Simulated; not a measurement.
ZnGeP2, first-principles data

ZnGeP₂:
```xyz
8
Lattice="-2.6869 2.6869 5.3130 2.6869 -2.6869 5.3130 2.6869 2.6869 -5.3130" Properties=species:S:1:pos:R:3 pbc="T T T"
Ge     0.0000     0.0000     5.3130
Ge     2.6869     0.0000     2.6565
Zn     0.0000     0.0000     0.0000
Zn     0.0000     2.6869     2.6565
P      1.3455     1.3435     1.3282
P      1.3435     4.0284    -1.3282
P      1.3415     1.3435     6.6412
P      1.3435    -1.3415     3.9847
```

Space group I-42d (No. 122), chalcopyrite; conventional cell a = b = 5.3739 Å, c = 10.6260 Å, α = β = γ = 90.00°.

Method: LDA (plane waves, PAW). The cell and atoms are relaxed at this level. Other levels are named where they apply.

### Cell and energy

```json
{
 "volume_per_atom": "19.18 Å³",
 "density": "4.33 g/cm³",
 "Formation energy from the elements (no fitted shifts)": "-0.22 eV/atom"
}
```

### Electronic structure

```json
{
  "band_gap": "1.00 eV (indirect)",
  "valence_band_maximum": "at Γ",
  "conduction_band_minimum": "on the M–S line, 34 % of the way from M (4 equivalent valleys)",
  "smallest_direct_gap_on_the_standard_path": "1.18 eV",
  "electron_effective_mass": "0.26, 0.26, 0.97 mₑ (principal values)",
  "hole_effective_mass": "0.099, 0.32, 0.32 mₑ (principal values)"
}
```

### Mechanics

```json
{
 "Elastic constants (relaxed ions, GPa)": "C11 = 139, C12 = 63.3, C13 = 64.1, C33 = 139, C44 = 69.9, C66 = 69.7",
 "mechanical_stability": "stable (all eigenvalues of C positive)",
 "hill_bulk_and_shear_moduli": "88.8 and 54.4 GPa",
 "Young's modulus": "136 GPa",
 "Poisson's ratio": "0.25",
 "debye_temperature_from_the_elastic_constants": "438 K",
 "Piezoelectric stress constants (proper, relaxed ions, C/m²)": "e14 = e25 = -0.03, e36 = -0.07"
}
```

### Phonons

```json
{
  "Highest zone-centre frequency (without LO–TO term)": "393 cm^-1",
  "zone_centre_stability": "no imaginary mode at Γ"
}
```

Measured values beside these (the calculation is for a static lattice, so differences also hold thermal and zero-point effects unless the basis says static lattice):

| quantity | measured | LDA | basis and source |
|---|---|---|---|
| gap (eV) | 2.05 | 1.00 (no spin–orbit coupling) | pseudodirect; temperature not stated; sources disagree; as given in Sergey N. Rashkeev, Sukit Limpijumnong, Walter R. L. Lambrecht, Physical review. B, Condensed matter (1999), arXiv:cond-mat/9809378 |
| a (Å) | 5.463 | 5.374 | temperature not stated; as given in Sergey N. Rashkeev, Sukit Limpijumnong, Walter R. L. Lambrecht, Physical review. B, Condensed matter (1999), arXiv:cond-mat/9809378 |
| c (Å) | 10.740 | 10.626 | temperature not stated; as given in Sergey N. Rashkeev, Sukit Limpijumnong, Walter R. L. Lambrecht, Physical review. B, Condensed matter (1999), arXiv:cond-mat/9809378 |

The LDA relaxation kept the symmetry of its start. Signs of piezoelectric constants follow the polarity of the cell as given. The references are the lowest solids computed at this level, not always the standard phases. Spin–orbit coupling is left out wherever it is not named.

Potentials: the later of the program's two PAW sets.
